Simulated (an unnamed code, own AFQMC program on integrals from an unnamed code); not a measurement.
# Si₂N (quartet): AFQMC on the coupled-cluster ladder at angle Si1–N2–Si3 = 101.1°, cc-pVDZ

Aim: compute Si₂N (quartet) with auxiliary-field quantum Monte Carlo on the same integrals as coupled cluster, and set the energies side by side.

Method: cc-pVDZ, frozen cores; program: unnamed code, Gaussian basis, and an in-house AFQMC program on its integrals; all values are calculated.

The runs, in order: PBE (unrestricted); r2SCAN (unrestricted); PBE0 (unrestricted); B3LYP (unrestricted); wB97M-V (unrestricted); B2PLYP (unrestricted); CCSD(T) on UHF; CCSDT(Q) on UHF; Phaseless AFQMC, CISD trial on UHF; Phaseless AFQMC, single-determinant trial on UHF; Free-projection AFQMC, CISD trial on UHF.

2 further runs of the same task are left out: 2 that didn't finish. Runs told in other sessions of the task aren't counted.

**1. The system**

The geometry derives from a PBE0/def2-TZVP stationary point (not a proven minimum). One angle is set to the value named; bond lengths are kept.

3 atoms, charge 0, spin multiplicity 4.

Atoms are counted from 1 here; the program's logs count them from 0.

Bond lengths: Si1–N2 1.661 Å, N2–Si3 1.597 Å. Angles: Si1–N2–Si3 101.1°.

As a file:

```xyz
3
NSi2
Si    0.2269    0.0000    1.2629
N    -0.8286    0.0000   -0.0197
Si    0.1863    0.0000   -1.2531
```

**2. PBE (unrestricted)**

File in.yaml:

```yaml
crystal:
  periodic: [false, false, false]
  atoms:
    - {symbol: Si, position_ang: [0.226910, 0.000000, 1.262920]}
    - {symbol: N, position_ang: [-0.828561, 0.000000, -0.019747]}
    - {symbol: Si, position_ang: [0.186307, 0.000000, -1.253072]}
basis:
  gaussian: {orbitals: cc-pVDZ}
magnetization: {spin_polarized: true, initial_magnetization: 3}
hamiltonian: {xc: {name: PBE}}
output: {orbitals: {seedname: orbitals}}
```

Command:

```sh
> dft run in.yaml --threads 1 --pin off --events-out ev --progress --plain --max-ram 1382MiB
```

The program printed:

```text
Functional definition: PBE
  name "PBE"
  cite "Perdew, Burke & Ernzerhof, Phys. Rev. Lett. 77, 3865 (1996) doi:10.1103/PhysRevLett.77.3865"
  parent pbe
  parameter kappa = 0.804
  parameter beta = 0.06672455060314922
  exchange = pbe_x(kappa = kappa, mu = beta*pi^2/3)
  correlation = pbe_c(beta = beta)
506 factors; integrals over basis functions are off by at most 8.0e-4 eV
mean field evaluation 1: about -17215.3162 eV, gradient 5.6e1 eV
mean field evaluation 2: about -17086.8491 eV, gradient 1.2e2 eV
mean field evaluation 4: about -17209.9091 eV, gradient 4.0e1 eV
mean field evaluation 8: about -17230.2161 eV, gradient 2.4e0 eV
mean field evaluation 16: about -17230.2686 eV, gradient 8.8e-1 eV
mean field evaluation 32: about -17228.5694 eV, gradient 5.5e0 eV
mean field evaluation 64: about -17230.2623 eV, gradient 7.0e-2 eV
mean field evaluation 96: about -17230.2654 eV, gradient 4.0e-1 eV
mean field evaluation 128: about -17229.3575 eV, gradient 2.9e0 eV
mean field evaluation 160: about -17230.2566 eV, gradient 1.3e-1 eV
mean field -17230.29909094 eV, -633.2018124760 hartree, gradient 1.2e-5 eV, S^2 3.755875; 9 other end points of the search recorded, 0 dependent functions left out
reference -17230.29912045 eV, -633.2018135602 hartree; 19, 16 occupied and 31, 34 virtual orbitals, 506 factors
Total energy: -17230.29912045 eV, -633.2018135602 hartree
```

Wall time 8 s (1 thread of Intel Xeon Platinum 8488C (Sapphire Rapids), shared host).

From the report: ⟨S²⟩ of the determinant 3.756 (pure quartet: 3.75).

**3. r2SCAN (unrestricted)**

Edit in.yaml of step 2 so:

```diff
@@ -9,3 +9,2 @@
 magnetization: {spin_polarized: true, initial_magnetization: 3}
-hamiltonian: {xc: {name: PBE}}
-output: {orbitals: {seedname: orbitals}}
+hamiltonian: {xc: {name: r2SCAN}}
```

The command is unchanged.

The program printed:

```text
Functional definition: r2SCAN
  name "r2SCAN"
  cite "Furness, Kaplan, Ning, Perdew & Sun, J. Phys. Chem. Lett. 11, 8208 (2020) doi:10.1021/acs.jpclett.0c02405"
  cite "Furness, Kaplan, Ning, Perdew & Sun, J. Phys. Chem. Lett. 11, 9248 (2020) doi:10.1021/acs.jpclett.0c03077"
  parent r2scan
  parameter k0 = 0.174
  parameter k1 = 0.065
  parameter a1 = 4.9479
  exchange = r2scan_x(k0 = k0, k1 = k1, a1 = a1)
  correlation = r2scan_c
506 factors; integrals over basis functions are off by at most 8.0e-4 eV
mean field evaluation 1: about -17224.6686 eV, gradient 5.2e1 eV
mean field evaluation 2: about -17114.5096 eV, gradient 1.1e2 eV
mean field evaluation 4: about -17223.1285 eV, gradient 3.4e1 eV
mean field evaluation 8: about -17237.5909 eV, gradient 1.9e0 eV
mean field evaluation 16: about -17237.7073 eV, gradient 1.9e-2 eV
mean field evaluation 32: about -17237.0250 eV, gradient 6.8e0 eV
mean field evaluation 64: about -17237.6019 eV, gradient 7.4e-1 eV
mean field -17237.70734014 eV, -633.4740606125 hartree, gradient 7.1e-5 eV, S^2 3.759475; 8 other end points of the search recorded, 0 dependent functions left out
reference -17237.70734999 eV, -633.4740609745 hartree; 19, 16 occupied and 31, 34 virtual orbitals, 506 factors
Total energy: -17237.70734999 eV, -633.4740609745 hartree
```

It took 9 s on 1 thread of Intel Xeon Platinum 8488C (Sapphire Rapids), shared host.

From the report: ⟨S²⟩ of the determinant 3.759 (pure quartet: 3.75).

**4. PBE0 (unrestricted)**

Edit in.yaml of step 3 so:

```diff
@@ -9,2 +9,3 @@
 magnetization: {spin_polarized: true, initial_magnetization: 3}
-hamiltonian: {xc: {name: r2SCAN}}
+hamiltonian: {xc: {name: PBE0}}
+output: {orbitals: {seedname: orbitals}}
```

Launched as before.

The program printed:

```text
Functional definition: PBE0
  name "PBE0"
  cite "Adamo & Barone, J. Chem. Phys. 110, 6158 (1999) doi:10.1063/1.478522"
  cite "Perdew, Burke & Ernzerhof, Phys. Rev. Lett. 77, 3865 (1996) doi:10.1103/PhysRevLett.77.3865"
  parent pbe
  parameter a = 0.25
  parameter kappa = 0.804
  parameter beta = 0.06672455060314922
  exchange = (1 - a)*pbe_x(kappa = kappa, mu = beta*pi^2/3) + a*exact_x
  correlation = pbe_c(beta = beta)
506 factors; integrals over basis functions are off by at most 8.0e-4 eV
mean field evaluation 1: about -17220.6219 eV, gradient 4.7e1 eV
mean field evaluation 2: about -17138.2678 eV, gradient 1.0e2 eV
mean field evaluation 4: about -17225.4629 eV, gradient 2.4e1 eV
mean field evaluation 8: about -17231.3317 eV, gradient 6.1e-1 eV
mean field evaluation 16: about -17231.4744 eV, gradient 1.5e-2 eV
mean field evaluation 32: about -17231.2646 eV, gradient 1.7e0 eV
mean field -17231.47439564 eV, -633.2450041268 hartree, gradient 2.8e-5 eV, S^2 3.757716; 2 other end points of the search recorded, 0 dependent functions left out
reference -17231.47441736 eV, -633.2450049252 hartree; 19, 16 occupied and 31, 34 virtual orbitals, 506 factors
Total energy: -17231.47441736 eV, -633.2450049252 hartree
```

Wall time 1.8 s (1 thread of Intel Xeon Platinum 8488C (Sapphire Rapids), shared host).

From the report: ⟨S²⟩ of the determinant 3.758 (pure quartet: 3.75).

**5. B3LYP (unrestricted)**

Edit in.yaml of step 4 so:

```diff
@@ -9,3 +9,2 @@
 magnetization: {spin_polarized: true, initial_magnetization: 3}
-hamiltonian: {xc: {name: PBE0}}
-output: {orbitals: {seedname: orbitals}}
+hamiltonian: {xc: {name: B3LYP}}
```

Launched as before.

The program printed:

```text
Functional definition: B3LYP
  name "B3LYP"
  cite "Stephens, Devlin, Chabalowski & Frisch, J. Phys. Chem. 98, 11623 (1994) doi:10.1021/j100096a001"
  cite "Becke, Phys. Rev. A 38, 3098 (1988) doi:10.1103/PhysRevA.38.3098"
  cite "Lee, Yang & Parr, Phys. Rev. B 37, 785 (1988) doi:10.1103/PhysRevB.37.785"
  cite "Vosko, Wilk & Nusair, Can. J. Phys. 58, 1200 (1980) doi:10.1139/p80-159"
  parameter a0 = 0.2
  parameter ax = 0.72
  parameter ac = 0.81
  exchange = (1 - a0 - ax)*slater_x + ax*b88_x + a0*exact_x
  correlation = (1 - ac)*vwn_rpa_c + ac*lyp_c
506 factors; integrals over basis functions are off by at most 8.0e-4 eV
mean field evaluation 1: about -17228.2029 eV, gradient 5.1e1 eV
mean field evaluation 2: about -17131.8971 eV, gradient 1.1e2 eV
mean field evaluation 4: about -17229.1618 eV, gradient 3.1e1 eV
mean field evaluation 8: about -17240.4590 eV, gradient 9.7e-1 eV
mean field evaluation 16: about -17240.5829 eV, gradient 2.2e-2 eV
mean field evaluation 32: about -17239.7751 eV, gradient 4.5e0 eV
mean field -17240.58291386 eV, -633.5797359977 hartree, gradient 3.5e-5 eV, S^2 3.755747; 6 other end points of the search recorded, 0 dependent functions left out
reference -17240.58310315 eV, -633.5797429538 hartree; 19, 16 occupied and 31, 34 virtual orbitals, 506 factors
Total energy: -17240.58310315 eV, -633.5797429538 hartree
```

Wall time 2.2 s (1 thread of Intel Xeon Platinum 8488C (Sapphire Rapids), shared host).

From the report: ⟨S²⟩ of the determinant 3.756 (pure quartet: 3.75).

**6. wB97M-V (unrestricted)**

Edit in.yaml of step 5 so:

```diff
@@ -9,2 +9,3 @@
 magnetization: {spin_polarized: true, initial_magnetization: 3}
-hamiltonian: {xc: {name: B3LYP}}
+hamiltonian: {xc: {name: wB97M-V}}
+output: {orbitals: {seedname: orbitals}}
```

Same command.

The program printed:

```text
Functional definition: wB97M-V
  name "wB97M-V"
  cite "Mardirossian & Head-Gordon, J. Chem. Phys. 144, 214110 (2016) doi:10.1063/1.4952647"
  cite "Becke, J. Chem. Phys. 107, 8554 (1997) doi:10.1063/1.475007"
  cite "Vydrov & Van Voorhis, J. Chem. Phys. 133, 244103 (2010) doi:10.1063/1.3521275"
  # Of w^i u^j: cxij and so on, Table III.
  parameter omega = 0.3/bohr
  parameter cx = 0.15
  parameter cx01 = 1.007
  parameter cx10 = 0.259
  parameter css00 = 0.443
  parameter css04 = -1.437
  parameter css10 = -4.535
  parameter css20 = -3.390
  parameter css43 = 4.278
  parameter cos00 = 1.000
  parameter cos10 = 1.358
  parameter cos20 = 2.924
  parameter cos21 = -8.812
  parameter cos60 = -1.390
  parameter cos61 = 9.142
  parameter b = 6.0
  parameter c = 0.01
  gx(w, u) = 1 - cx + cx01*u + cx10*w
  gss(w, u) = css00 + css04*u^4 + css10*w + css20*w^2 + css43*w^4*u^3
  gos(w, u) = cos00 + cos10*w + (cos20 + cos21*u)*w^2 + (cos60 + cos61*u)*w^6
  exchange = spin_sum(e_x_unif_sr(omega)*gx(b97_w, b97_u_x)) + cx*exact_x_sr(omega) + exact_x_lr(omega)
  correlation = spin_sum(e_c_pw_mod_same_spin*gss(b97_w, b97_u_same))
      + integral(e_c_pw_mod_opposite_spin*gos(b97_w_opposite, b97_u_opposite)) + vv10(b, c)
506 factors; integrals over basis functions are off by at most 8.0e-4 eV
156 factors; integrals over basis functions are off by at most 5.3e-6 eV
mean field evaluation 1: about -17230.1543 eV, gradient 4.0e1 eV
mean field evaluation 2: about -17213.5727 eV, gradient 6.7e1 eV
mean field evaluation 4: about -17237.5992 eV, gradient 2.4e0 eV
mean field evaluation 8: about -17238.1135 eV, gradient 7.8e-1 eV
mean field evaluation 16: about -17238.3078 eV, gradient 2.8e-2 eV
mean field evaluation 32: about -17238.3079 eV, gradient 5.3e-5 eV
mean field -17238.30785723 eV, -633.4961292085 hartree, gradient 9.5e-6 eV, S^2 3.755277; 4 other end points of the search recorded, 0 dependent functions left out
reference -17238.30788762 eV, -633.4961303254 hartree; 19, 16 occupied and 31, 34 virtual orbitals, 506 factors
Total energy: -17238.30788762 eV, -633.4961303254 hartree
```

Run time: 7 s. Hardware: 1 thread of Intel Xeon Platinum 8488C (Sapphire Rapids), shared host.

From the report: ⟨S²⟩ of the determinant 3.755 (pure quartet: 3.75).

**7. B2PLYP (unrestricted)**

Edit in.yaml of step 6 so:

```diff
@@ -9,3 +9,3 @@
 magnetization: {spin_polarized: true, initial_magnetization: 3}
-hamiltonian: {xc: {name: wB97M-V}}
-output: {orbitals: {seedname: orbitals}}
+hamiltonian: {xc: {name: B2PLYP}}
+correlation: {electrons: outside_noble_gas}
```

The command is unchanged.

The program printed:

```text
Functional definition: B2PLYP
  name "B2PLYP"
  cite "Grimme, J. Chem. Phys. 124, 034108 (2006) doi:10.1063/1.2148954"
  cite "Becke, Phys. Rev. A 38, 3098 (1988) doi:10.1103/PhysRevA.38.3098"
  cite "Lee, Yang & Parr, Phys. Rev. B 37, 785 (1988) doi:10.1103/PhysRevB.37.785"
  parameter a = 0.53
  parameter c = 0.27
  exchange = (1 - a)*b88_x + a*exact_x
  correlation = (1 - c)*lyp_c + c*(mp2_os + mp2_ss)
506 factors; integrals over basis functions are off by at most 8.0e-4 eV
mean field evaluation 1: about -17220.5071 eV, gradient 3.9e1 eV
mean field evaluation 2: about -17220.7082 eV, gradient 3.9e1 eV
mean field evaluation 4: about -17227.5536 eV, gradient 7.7e0 eV
mean field evaluation 8: about -17228.5814 eV, gradient 9.4e-1 eV
mean field evaluation 16: about -17228.8058 eV, gradient 6.5e-2 eV
mean field evaluation 32: about -17228.8064 eV, gradient 2.7e-5 eV
mean field evaluation 64: about -17228.6342 eV, gradient 5.8e-2 eV
mean field -17228.80637941 eV, -633.1469563388 hartree, gradient 5.9e-6 eV, S^2 3.762398; 4 other end points of the search recorded, 0 dependent functions left out
11 core orbitals not correlated: weight in the atoms' cores, before any rotation towards them, 1.000 or more for the frozen orbitals, at most 0.000 for the correlated occupied ones
reference -17228.80649772 eV, -633.1469606866 hartree; 8, 5 occupied and 31, 34 virtual orbitals, 506 factors
second order -10.27118276 eV of doubles, -0.00000000 eV of singles
Total energy: -17231.57971706 eV, -633.2488746178 hartree
```

It took 4.8 s on 1 thread of Intel Xeon Platinum 8488C (Sapphire Rapids), shared host.

From the report: ⟨S²⟩ of the determinant 3.762 (pure quartet: 3.75).

**8. CCSD(T) on UHF**

Edit in.yaml of step 7 so:

```diff
@@ -9,3 +9,2 @@
 magnetization: {spin_polarized: true, initial_magnetization: 3}
-hamiltonian: {xc: {name: B2PLYP}}
-correlation: {electrons: outside_noble_gas}
+correlation: {method: ccsd_t, electrons: outside_noble_gas, hamiltonian_folder: ham}
```

Same command.

The program printed:

```text
Functional definition: HF
  name "HF"
  cite "Fock, Z. Phys. 61, 126 (1930) doi:10.1007/BF01340294"
  parent pbe
  exchange = exact_x
  correlation = 0
506 factors; integrals over basis functions are off by at most 8.0e-4 eV
mean field evaluation 1: about -17196.3999 eV, gradient 2.6e1 eV
mean field evaluation 2: about -17196.4085 eV, gradient 2.6e1 eV
mean field evaluation 4: about -17200.0800 eV, gradient 2.8e0 eV
mean field evaluation 8: about -17201.2225 eV, gradient 2.1e0 eV
mean field evaluation 16: about -17201.9241 eV, gradient 4.1e-5 eV
mean field evaluation 32: about -17200.5345 eV, gradient 1.9e0 eV
mean field evaluation 64: about -17197.6159 eV, gradient 1.7e1 eV
mean field evaluation 96: about -17201.2614 eV, gradient 4.3e0 eV
mean field evaluation 128: about -17200.4790 eV, gradient 2.0e0 eV
mean field evaluation 160: about -17200.6157 eV, gradient 2.6e-2 eV
mean field evaluation 192: about -17200.2268 eV, gradient 2.8e-2 eV
mean field evaluation 224: about -17200.6789 eV, gradient 7.0e-2 eV
mean field evaluation 256: about -17200.2265 eV, gradient 4.9e-2 eV
mean field evaluation 288: about -17200.6097 eV, gradient 1.4e0 eV
mean field evaluation 320: about -17201.6241 eV, gradient 3.2e-2 eV
mean field evaluation 352: about -17200.1854 eV, gradient 2.5e0 eV
mean field evaluation 384: about -17200.6495 eV, gradient 5.6e-1 eV
mean field evaluation 416: about -17200.7641 eV, gradient 8.8e-1 eV
mean field evaluation 448: about -17200.4930 eV, gradient 2.8e0 eV
mean field evaluation 480: about -17200.8482 eV, gradient 4.2e-1 eV
mean field evaluation 512: about -17201.2841 eV, gradient 2.5e0 eV
mean field evaluation 544: about -17199.9931 eV, gradient 3.1e0 eV
mean field evaluation 576: about -17196.9528 eV, gradient 8.3e0 eV
mean field evaluation 608: about -17198.4658 eV, gradient 3.4e-1 eV
mean field evaluation 640: about -17198.4156 eV, gradient 1.7e0 eV
mean field evaluation 672: about -17200.1940 eV, gradient 8.6e-1 eV
mean field evaluation 704: about -17200.2268 eV, gradient 8.8e-4 eV
mean field evaluation 736: about -17199.5930 eV, gradient 4.5e-4 eV
mean field evaluation 768: about -17200.4749 eV, gradient 8.7e-2 eV
mean field evaluation 800: about -17200.6795 eV, gradient 1.3e-6 eV
mean field -17201.92413884 eV, -632.1590522194 hartree, gradient 1.8e-6 eV, S^2 3.795261; 23 other end points of the search recorded, 0 dependent functions left out
determinant -17201.92413884 eV, -632.1590522194 hartree, with singles and doubles -17210.20605185 eV, -632.4634069088 hartree
determinant -17201.62418804 eV, -632.1480292307 hartree, with singles and doubles -17210.00678882 eV, -632.4560841276 hartree
determinant -17200.73891870 eV, -632.1154961825 hartree, with singles and doubles -17209.15100484 eV, -632.4246346465 hartree
determinant -17200.67948536 eV, -632.1133120477 hartree, with singles and doubles -17208.43342906 eV, -632.3982642228 hartree
determinant -17200.61576414 eV, -632.1109703360 hartree, with singles and doubles -17208.89676222 eV, -632.4152914022 hartree
determinant -17200.54567550 eV, -632.1083946259 hartree, with singles and doubles -17208.27560682 eV, -632.3924643627 hartree
determinant -17200.40153082 eV, -632.1030974067 hartree, with singles and doubles -17208.70801507 eV, -632.4083550727 hartree
determinant -17200.24436542 eV, -632.0973216849 hartree, with singles and doubles -17208.50037028 eV, -632.4007242672 hartree
determinant -17200.22679528 eV, -632.0966759941 hartree, with singles and doubles -17207.88297079 eV, -632.3780352544 hartree
determinant -17200.10182738 eV, -632.0920835085 hartree, with singles and doubles -17208.25825878 eV, -632.3918268339 hartree
determinant -17200.02833712 eV, -632.0893827913 hartree, with singles and doubles -17208.33985744 eV, -632.3948255291 hartree
determinant -17199.59301699 eV, -632.0733850714 hartree, with singles and doubles -17207.32668615 eV, -632.3575921712 hartree
determinant -17201.92413884 eV, -632.1590522194 hartree, with singles and doubles -17210.21659527 eV, -632.4637943723 hartree
determinant -17201.62418804 eV, -632.1480292307 hartree, with singles and doubles -17210.02711432 eV, -632.4568310759 hartree
11 core orbitals not correlated: weight in the atoms' cores, before any rotation towards them, 1.000 or more for the frozen orbitals, at most 0.000 for the correlated occupied ones
reference -17201.92413884 eV, -632.1590522194 hartree; 8, 5 occupied and 31, 34 virtual orbitals, 506 factors
second order -7.67468801 eV of doubles, -0.00000000 eV of singles
cycle   1  -8.29246115 eV  change   -4.7e-6 eV  update   4.9e-6
perturbative correction -0.43104321 eV, -0.0158405456 hartree
Total energy: -17210.64764319 eV, -632.4796350914 hartree
```

Wall time 17 s (1 thread of Intel Xeon Platinum 8488C (Sapphire Rapids), shared host).

From the report: ⟨S²⟩ of the determinant 3.795 (pure quartet: 3.75); correlation -8.7235 eV; T1 0.047; largest double amplitude 0.07.

This run also writes the integrals to the folder ham.

[end of part 1 of 2]
